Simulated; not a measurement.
**BSi+ (triplet): one geometry, many settings**

Aim: run BSi+ (triplet) at one geometry under a spread of methods and options, and see what each costs and gives.

Program: an electronic-structure code, Gaussian basis. Level of theory: the settings change from run to run. These are calculated values, not measurements.

16 further runs of the same task are left out: 7 that didn't finish, 9 set aside as unsound or not needed.

### Step 1. What is computed

The geometry is a PBE0/def2-TZVP stationary point (not a proven minimum) of the parent state, kept for this charge and spin.

2 atoms, charge 1, spin multiplicity 3.

Atoms are counted from 1 here; the program's logs count them from 0.

Bond lengths: Si1–B2 1.919 Å.

### Step 2. NEVPT4(SD)(6,4)/6-31G

Input file in.yaml:

```yaml
crystal:
  periodic: [false, false, false]
  atoms:
    - {symbol: Si, position_ang: [0.000000, 0.000000, 0.000000]}
    - {symbol: B, position_ang: [0.000000, 0.000000, 1.919159]}
basis:
  gaussian: {orbitals: 6-31G}
total_charge: 1
magnetization: {spin_polarized: false, initial_magnetization: 2}
correlation: {method: fic_nevpt4_sd, electrons: all, active_space: {window: {electrons: 6, orbitals: 4}}}
scf: {lower_state_search: off}
```

The run is started by

```console
> dft run in.yaml --threads 1 --pin off --events-out ev --progress --plain --max-ram 2393MiB
```

The log of the run:

```text
Functional definition: HF
  name "HF"
  cite "Fock, Z. Phys. 61, 126 (1930) doi:10.1007/BF01340294"
  parent pbe
  exchange = exact_x
  correlation = 0
these checks for a lower state are left out or cut short: stability, starts, cluster_reference, orbital_swaps, neighbouring_geometries, increment
266 factors; integrals over basis functions are off by at most 1.0e-4 eV
mean field evaluation 1: about -8519.0538 eV, gradient 3.8e0 eV
mean field evaluation 2: about -8519.1018 eV, gradient 3.9e0 eV
mean field evaluation 4: about -8519.2694 eV, gradient 9.9e-1 eV
mean field evaluation 8: about -8519.3412 eV, gradient 1.6e-1 eV
mean field evaluation 16: about -8519.3415 eV, gradient 2.5e-6 eV
mean field -8519.34147542 eV, -313.0800246048 hartree, gradient 2.5e-6 eV, S^2 2.000000; 0 other end points of the search recorded, 0 dependent functions left out
reference -8519.34147542 eV, -313.0800246048 hartree; 10, 8 occupied and 12, 14 virtual orbitals, 266 factors
state -8520.20385468 eV, -313.1117164579 hartree
state -8520.20385468 eV, -313.1117164579 hartree; corrected -8522.22145621 eV, -313.1858619464 hartree
Total energy: -8522.22145621 eV, -313.1858619464 hartree
Checks for a lower state left out: stability, starts, cluster_reference, orbital_swaps, neighbouring_geometries, increment
```

It took 0.54 s on 1 thread of Arm Neoverse V1, shared host.

From the report: 6 determinants; active occupations 2.00, 2.00, 1.00, 1.00.

### Step 3. NEVPT2(6,4)/def2-SVP

Input file in.yaml:

```yaml
crystal:
  periodic: [false, false, false]
  atoms:
    - {symbol: Si, position_ang: [0.000000, 0.000000, 0.000000]}
    - {symbol: B, position_ang: [0.000000, 0.000000, 1.919159]}
basis:
  gaussian: {orbitals: def2-SVP}
total_charge: 1
magnetization: {spin_polarized: false, initial_magnetization: 2}
correlation: {method: sc_nevpt2, electrons: all, active_space: {window: {electrons: 6, orbitals: 4}}}
```

Same command.

The log of the run:

```text
Functional definition: HF
  name "HF"
  cite "Fock, Z. Phys. 61, 126 (1930) doi:10.1007/BF01340294"
  parent pbe
  exchange = exact_x
  correlation = 0
312 factors; integrals over basis functions are off by at most 1.1e-3 eV
mean field evaluation 1: about -8516.9203 eV, gradient 4.6e0 eV
mean field evaluation 2: about -8516.9320 eV, gradient 4.6e0 eV
mean field evaluation 4: about -8517.1538 eV, gradient 1.7e0 eV
mean field evaluation 8: about -8517.2314 eV, gradient 5.4e-1 eV
mean field evaluation 16: about -8517.2384 eV, gradient 2.0e-6 eV
mean field evaluation 32: about -8518.1293 eV, gradient 3.9e-2 eV
mean field evaluation 64: about -8518.1294 eV, gradient 1.3e-5 eV
mean field evaluation 96: about -8518.0424 eV, gradient 1.4e0 eV
mean field -8518.12936586 eV, -313.0354803999 hartree, gradient 1.5e-6 eV, S^2 2.000000; 10 other end points of the search recorded, 0 dependent functions left out
reference -8518.12936586 eV, -313.0354803999 hartree; 10, 8 occupied and 22, 24 virtual orbitals, 312 factors
state -8518.12936586 eV, -313.0354803999 hartree
state -8518.12936586 eV, -313.0354803999 hartree; corrected -8520.35134344 eV, -313.1171365697 hartree
Total energy: -8520.35134344 eV, -313.1171365697 hartree
```

It took 0.82 s on 1 thread of Arm Neoverse V1, shared host.

From the report: 6 determinants; active occupations 2.00, 2.00, 1.00, 1.00.

### Step 4. CASSCF(4,7)/6-31++G**

Input file in.yaml:

```yaml
crystal:
  periodic: [false, false, false]
  atoms:
    - {symbol: Si, position_ang: [0.000000, 0.000000, 0.000000]}
    - {symbol: B, position_ang: [0.000000, 0.000000, 1.919159]}
basis:
  gaussian: {orbitals: "6-31++G**"}
total_charge: 1
magnetization: {spin_polarized: false, initial_magnetization: 2}
hamiltonian: {pseudopotentials: {relativity: none}}
correlation: {active_space: {window: {electrons: 4, orbitals: 7}}}
output: {forces: true}
```

Same command.

The log of the run:

```text
Functional definition: HF
  name "HF"
  cite "Fock, Z. Phys. 61, 126 (1930) doi:10.1007/BF01340294"
  parent pbe
  exchange = exact_x
  correlation = 0
354 factors; integrals over basis functions are off by at most 8.1e-4 eV
mean field evaluation 1: about -8519.6563 eV, gradient 6.1e0 eV
mean field evaluation 2: about -8519.6898 eV, gradient 6.1e0 eV
mean field evaluation 4: about -8519.9467 eV, gradient 2.1e0 eV
mean field evaluation 8: about -8520.0192 eV, gradient 6.7e-1 eV
mean field evaluation 16: about -8520.0776 eV, gradient 5.3e-1 eV
mean field evaluation 32: about -8519.9839 eV, gradient 4.5e-1 eV
mean field evaluation 64: about -8520.9181 eV, gradient 9.6e-1 eV
mean field evaluation 96: about -8520.0177 eV, gradient 1.0e0 eV
mean field -8520.92139914 eV, -313.1380857303 hartree, gradient 4.2e-6 eV, S^2 2.000000; 10 other end points of the search recorded, 0 dependent functions left out
reference -8520.92139914 eV, -313.1380857303 hartree; 10, 8 occupied and 32, 34 virtual orbitals, 354 factors
state -8522.12443315 eV, -313.1822964147 hartree
the calculation of the forces begins
Total energy: -8522.12443315 eV, -313.1822964147 hartree
Atom 0 at     0.000000     0.000000     0.000000 Å, force    -0.000000     0.000000    -2.105633 eV/Å
Atom 1 at     0.000000     0.000000     1.919159 Å, force     0.000000    -0.000000     2.105633 eV/Å
Dipole moment:    -0.000000     0.000000     0.146061 e Å
```

Wall time 3.9 s (1 thread of Arm Neoverse V1, shared host).

From the report: 441 determinants; active occupations 1.89, 1.00, 0.99, 0.06, 0.04, 0.02, 0.00.

### Step 5. HF/aug-cc-pVDZ

Input file in.yaml:

```yaml
crystal:
  periodic: [false, false, false]
  atoms:
    - {symbol: Si, position_ang: [0.000000, 0.000000, 0.000000]}
    - {symbol: B, position_ang: [0.000000, 0.000000, 1.919159]}
basis:
  gaussian: {orbitals: aug-cc-pVDZ, point_charges: [{charge: -1.00, position_ang: [2.979, -0.091, -0.691]}]}
total_charge: 1
magnetization: {spin_polarized: false, initial_magnetization: 2}
hamiltonian: {xc: hf}
output: {orbitals: {seedname: orbitals}}
```

The command is unchanged.

The log of the run:

```text
Functional definition: HF
  name "HF"
  cite "Fock, Z. Phys. 61, 126 (1930) doi:10.1007/BF01340294"
  parent pbe
  exchange = exact_x
  correlation = 0
510 factors; integrals over basis functions are off by at most 9.5e-4 eV
mean field evaluation 1: about -8524.7617 eV, gradient 9.0e0 eV
mean field evaluation 2: about -8524.7899 eV, gradient 9.0e0 eV
mean field evaluation 4: about -8525.4432 eV, gradient 2.4e0 eV
mean field evaluation 8: about -8525.9294 eV, gradient 1.4e0 eV
mean field evaluation 16: about -8526.4042 eV, gradient 3.1e-5 eV
mean field evaluation 32: about -8526.3300 eV, gradient 2.8e-1 eV
mean field evaluation 64: about -8526.1376 eV, gradient 1.4e0 eV
mean field evaluation 96: about -8525.4258 eV, gradient 1.1e0 eV
mean field evaluation 128: about -8526.1916 eV, gradient 8.8e-1 eV
mean field evaluation 160: about -8525.9014 eV, gradient 1.4e0 eV
mean field -8526.40424952 eV, -313.3395767654 hartree, gradient 5.2e-6 eV, S^2 2.000000; 3 other end points of the search recorded, 0 dependent functions left out
reference -8526.40424952 eV, -313.3395767654 hartree; 10, 8 occupied and 40, 42 virtual orbitals, 510 factors
Total energy: -8526.40424952 eV, -313.3395767654 hartree
```

Wall time 0.9 s (1 thread of Arm Neoverse V1, shared host).

### Step 6. MP2 on UHF/def2-SVPD

Input file in.yaml:

```yaml
crystal:
  periodic: [false, false, false]
  atoms:
    - {symbol: Si, position_ang: [0.000000, 0.000000, 0.000000]}
    - {symbol: B, position_ang: [0.000000, 0.000000, 1.919159]}
basis:
  gaussian: {orbitals: def2-SVPD}
total_charge: 1
magnetization: {spin_polarized: true, initial_magnetization: 2}
hamiltonian: {pseudopotentials: {relativity: scalar}}
correlation: {method: mp2, electrons: outside_noble_gas}
```

Launched as before.

The log of the run:

```text
Functional definition: HF
  name "HF"
  cite "Fock, Z. Phys. 61, 126 (1930) doi:10.1007/BF01340294"
  parent pbe
  exchange = exact_x
  correlation = 0
429 factors; integrals over basis functions are off by at most 8.0e-4 eV
mean field evaluation 1: about -8532.0076 eV, gradient 4.3e0 eV
mean field evaluation 2: about -8532.0224 eV, gradient 4.3e0 eV
mean field evaluation 4: about -8532.3554 eV, gradient 1.2e0 eV
mean field evaluation 8: about -8532.3960 eV, gradient 8.4e-1 eV
mean field evaluation 16: about -8532.8988 eV, gradient 1.8e-6 eV
mean field evaluation 32: about -8533.3777 eV, gradient 6.0e-3 eV
mean field evaluation 64: about -8533.2876 eV, gradient 1.1e-6 eV
mean field evaluation 96: about -8523.5176 eV, gradient 1.8e1 eV
mean field evaluation 128: about -8533.3695 eV, gradient 3.0e-1 eV
mean field evaluation 160: about -8533.2876 eV, gradient 4.5e-3 eV
mean field evaluation 192: about -8532.3386 eV, gradient 5.8e-6 eV
mean field -8533.37767466 eV, -313.5958454125 hartree, gradient 4.7e-6 eV, S^2 2.362792; 15 other end points of the search recorded, 0 dependent functions left out
6 core orbitals not correlated: weight in the atoms' cores, before any rotation towards them, 1.000 or more for the frozen orbitals, at most 0.000 for the correlated occupied ones
reference -8533.37767466 eV, -313.5958454125 hartree; 4, 2 occupied and 34, 36 virtual orbitals, 429 factors
second order -2.13027181 eV of doubles, -0.00000000 eV of singles
Total energy: -8535.50794647 eV, -313.6741314577 hartree
Relativity: scalar
```

It took 1.7 s on 1 thread of Arm Neoverse V1, shared host.

From the report: ⟨S²⟩ of the determinant 2.363 (pure triplet: 2.00).

### Step 7. BCCD(T)/6-31G

Input file in.yaml:

```yaml
crystal:
  periodic: [false, false, false]
  atoms:
    - {symbol: Si, position_ang: [0.000000, 0.000000, 0.000000]}
    - {symbol: B, position_ang: [0.000000, 0.000000, 1.919159]}
basis:
  gaussian: {orbitals: 6-31G}
total_charge: 1
magnetization: {spin_polarized: false, initial_magnetization: 2}
hamiltonian: {xc: {name: PBE}}
correlation: {method: bccd_t, electrons: valence, diis_vectors: 4}
scf: {lower_state_search: off}
output: {forces: true}
```

Same command.

The log of the run:

```text
Functional definition: PBE
  name "PBE"
  cite "Perdew, Burke & Ernzerhof, Phys. Rev. Lett. 77, 3865 (1996) doi:10.1103/PhysRevLett.77.3865"
  parent pbe
  parameter kappa = 0.804
  parameter beta = 0.06672455060314922
  exchange = pbe_x(kappa = kappa, mu = beta*pi^2/3)
  correlation = pbe_c(beta = beta)
these checks for a lower state are left out or cut short: starts, cluster_reference, orbital_swaps, neighbouring_geometries, increment
266 factors; integrals over basis functions are off by at most 1.0e-4 eV
mean field evaluation 1: about -8532.5654 eV, gradient 1.1e1 eV
mean field evaluation 2: about -8532.5645 eV, gradient 1.1e1 eV
mean field evaluation 4: about -8530.7717 eV, gradient 1.5e1 eV
mean field evaluation 8: about -8533.3454 eV, gradient 3.6e-1 eV
mean field evaluation 16: about -8533.3453 eV, gradient 9.7e-2 eV
mean field -8533.34558914 eV, -313.5946662916 hartree, gradient 5.4e-7 eV, S^2 2.000000; 0 other end points of the search recorded, 0 dependent functions left out
6 core orbitals not correlated: weight in the atoms' cores, before any rotation towards them, 1.000 or more for the frozen orbitals, at most 0.000 for the correlated occupied ones
reference -8518.91765836 eV, -313.0644496149 hartree; 4, 2 occupied and 12, 14 virtual orbitals, 266 factors
second order -2.73785412 eV of doubles, -0.25863453 eV of singles
cycle   1  -3.04036337 eV  change   -5.0e-2 eV  update   1.2e-1
cycle   2  -3.25806918 eV  change   -2.2e-1 eV  update   6.3e-2
cycle   3  -3.37075198 eV  change   -1.1e-1 eV  update   3.0e-2
cycle   4  -3.38295548 eV  change   -1.2e-2 eV  update   1.1e-2
cycle   5  -3.38788100 eV  change   -4.9e-3 eV  update   5.9e-3
cycle   6  -3.38628629 eV  change    1.6e-3 eV  update   2.7e-3
cycle   7  -3.38681344 eV  change   -5.3e-4 eV  update   1.6e-3
cycle   8  -3.38740763 eV  change   -5.9e-4 eV  update   1.0e-3
cycle   9  -3.38786467 eV  change   -4.6e-4 eV  update   7.3e-4
cycle  10  -3.38840503 eV  change   -5.4e-4 eV  update   5.7e-4
cycle  11  -3.38803123 eV  change    3.7e-4 eV  update   4.9e-4
cycle  12  -3.38803760 eV  change   -6.4e-6 eV  update   4.2e-4
cycle  13  -3.38766674 eV  change    3.7e-4 eV  update   3.4e-4
cycle  14  -3.38755531 eV  change    1.1e-4 eV  update   2.7e-4
cycle  15  -3.38764456 eV  change   -8.9e-5 eV  update   1.8e-4
cycle  16  -3.38759061 eV  change    5.4e-5 eV  update   9.5e-5
cycle  17  -3.38768473 eV  change   -9.4e-5 eV  update   4.9e-5
cycle  18  -3.38766441 eV  change    2.0e-5 eV  update   3.4e-5
cycle  19  -3.38767794 eV  change   -1.4e-5 eV  update   2.7e-5
cycle  20  -3.38768322 eV  change   -5.3e-6 eV  update   2.3e-5
cycle  21  -3.38766927 eV  change    1.4e-5 eV  update   1.7e-5
cycle  22  -3.38767448 eV  change   -5.2e-6 eV  update   1.2e-5
cycle  23  -3.38766514 eV  change    9.3e-6 eV  update   1.0e-5
cycle  24  -3.38766636 eV  change   -1.2e-6 eV  update   8.3e-6
cycle  25  -3.38766452 eV  change    1.8e-6 eV  update   6.1e-6
cycle  26  -3.38766370 eV  change    8.2e-7 eV  update   4.0e-6
cycle  27  -3.38766534 eV  change   -1.6e-6 eV  update   2.7e-6
cycle  28  -3.38766443 eV  change    9.1e-7 eV  update   1.7e-6
cycle  29  -3.38766552 eV  change   -1.1e-6 eV  update   8.3e-7
cycle  30  -3.38766540 eV  change    1.2e-7 eV  update   6.1e-7
cycle  31  -3.38766501 eV  change    3.9e-7 eV  update   4.5e-7
cycle  32  -3.38766531 eV  change   -3.0e-7 eV  update   3.4e-7
cycle  33  -3.38766527 eV  change    4.1e-8 eV  update   2.5e-7
cycle  34  -3.38766531 eV  change   -4.0e-8 eV  update   1.9e-7
cycle  35  -3.38766529 eV  change    2.3e-8 eV  update   1.6e-7
cycle  36  -3.38766511 eV  change    1.8e-7 eV  update   1.3e-7
cycle  37  -3.38766498 eV  change    1.3e-7 eV  update   9.5e-8
perturbative correction -0.20775374 eV, -0.0076348090 hartree
the calculation of the forces begins
Total energy: -8522.51307708 eV, -313.1965788158 hartree
Atom 0 at     0.000000     0.000000     0.000000 Å, force    -0.000000     0.000000    -1.380944 eV/Å
Atom 1 at     0.000000     0.000000     1.919159 Å, force    -0.000000    -0.000000     1.380944 eV/Å
Dipole moment:    -0.000000     0.000000     0.122771 e Å
Checks for a lower state left out: starts, cluster_reference, orbital_swaps, neighbouring_geometries, increment
```

It took 1.5 s on 1 thread of Arm Neoverse V1, shared host.

From the report: correlation -3.5954 eV; largest double amplitude 0.20.

### Step 8. MRCISD+Q(relaxed)(2,6)/STO-3G

Input file in.yaml:

```yaml
crystal:
  periodic: [false, false, false]
  atoms:
    - {symbol: Si, position_ang: [0.000000, 0.000000, 0.000000]}
    - {symbol: B, position_ang: [0.000000, 0.000000, 1.919159]}
basis:
  gaussian: {orbitals: STO-3G}
total_charge: 1
magnetization: {spin_polarized: false, initial_magnetization: 2}
correlation: {method: fic_mrcisd_q_relaxed, electrons: outside_noble_gas, active_space: {window: {electrons: 2, orbitals: 6}, states: [{multiplicity: 3, weights: [1, 1]}]}}
```

Launched as before.

The log of the run:

```text
Functional definition: HF
  name "HF"
  cite "Fock, Z. Phys. 61, 126 (1930) doi:10.1007/BF01340294"
  parent pbe
  exchange = exact_x
  correlation = 0
221 factors; integrals over basis functions are off by at most 2.7e-8 eV
mean field evaluation 1: about -8422.9531 eV, gradient 4.5e0 eV
mean field evaluation 2: about -8422.9593 eV, gradient 4.5e0 eV
mean field evaluation 4: about -8423.6006 eV, gradient 2.2e0 eV
mean field evaluation 8: about -8423.9555 eV, gradient 5.0e-1 eV
mean field evaluation 16: about -8417.4785 eV, gradient 4.9e0 eV
mean field evaluation 32: about -8422.4973 eV, gradient 5.6e-4 eV
mean field evaluation 64: about -8422.4973 eV, gradient 8.5e-6 eV
mean field evaluation 96: about -8423.8353 eV, gradient 1.2e0 eV
mean field -8423.95844947 eV, -309.5747630541 hartree, gradient 7.4e-6 eV, S^2 2.000000; 9 other end points of the search recorded, 0 dependent functions left out
reference -8423.95844947 eV, -309.5747630541 hartree; 10, 8 occupied and 4, 6 virtual orbitals, 221 factors
state -8424.06611443 eV, -309.5787196680 hartree
state -8424.06611443 eV, -309.5787196680 hartree
contracted CI cycle   1: correlation 0.00000000 eV, 0.0000000000 hartree, residual 6.55e0 eV
contracted CI cycle   2: correlation -1.59458734 eV, -0.0586000038 hartree, residual 2.05e0 eV
contracted CI cycle   3: correlation -1.79382723 eV, -0.0659219349 hartree, residual 7.02e-1 eV
contracted CI cycle   4: correlation -1.81864405 eV, -0.0668339362 hartree, residual 3.04e-1 eV
contracted CI cycle   5: correlation -1.82411828 eV, -0.0670351104 hartree, residual 1.56e-1 eV
contracted CI cycle   6: correlation -1.82514648 eV, -0.0670728960 hartree, residual 6.30e-2 eV
contracted CI cycle   7: correlation -1.82533234 eV, -0.0670797264 hartree, residual 2.30e-2 eV
contracted CI cycle   8: correlation -1.82535699 eV, -0.0670806322 hartree, residual 1.07e-2 eV
contracted CI cycle   9: correlation -1.82536346 eV, -0.0670808699 hartree, residual 4.57e-3 eV
contracted CI cycle  10: correlation -1.82536459 eV, -0.0670809113 hartree, residual 2.07e-3 eV
contracted CI cycle  11: correlation -1.82536480 eV, -0.0670809191 hartree, residual 7.44e-4 eV
contracted CI cycle  12: correlation -1.82536483 eV, -0.0670809201 hartree, residual 3.13e-4 eV
contracted CI cycle  13: correlation -1.82536483 eV, -0.0670809203 hartree, residual 1.32e-4 eV
contracted CI cycle   1: correlation 0.00000000 eV, 0.0000000000 hartree, residual 6.55e0 eV
contracted CI cycle   2: correlation -1.59458734 eV, -0.0586000038 hartree, residual 2.05e0 eV
contracted CI cycle   3: correlation -1.79382723 eV, -0.0659219349 hartree, residual 7.02e-1 eV
contracted CI cycle   4: correlation -1.81864405 eV, -0.0668339362 hartree, residual 3.04e-1 eV
contracted CI cycle   5: correlation -1.82411828 eV, -0.0670351104 hartree, residual 1.56e-1 eV
contracted CI cycle   6: correlation -1.82514648 eV, -0.0670728960 hartree, residual 6.30e-2 eV
contracted CI cycle   7: correlation -1.82533234 eV, -0.0670797264 hartree, residual 2.30e-2 eV
contracted CI cycle   8: correlation -1.82535699 eV, -0.0670806321 hartree, residual 1.07e-2 eV
contracted CI cycle   9: correlation -1.82536346 eV, -0.0670808699 hartree, residual 4.57e-3 eV
contracted CI cycle  10: correlation -1.82536459 eV, -0.0670809113 hartree, residual 2.07e-3 eV
contracted CI cycle  11: correlation -1.82536480 eV, -0.0670809191 hartree, residual 7.44e-4 eV
contracted CI cycle  12: correlation -1.82536483 eV, -0.0670809201 hartree, residual 3.13e-4 eV
contracted CI cycle  13: correlation -1.82536483 eV, -0.0670809202 hartree, residual 1.32e-4 eV
state -8424.06611443 eV, -309.5787196680 hartree; corrected -8426.10726003 eV, -309.6537303855 hartree
state -8424.06611443 eV, -309.5787196680 hartree; corrected -8426.10726003 eV, -309.6537303855 hartree
Total energy: -8426.10726003 eV, -309.6537303855 hartree
```

Wall time 0.72 s (1 thread of Arm Neoverse V1, shared host).

From the report: 8 determinants; active occupations (of the averaged states) 0.99, 0.50, 0.50, 0.01, 0.00, 0.00.

(Continued in part 2 of 2.)
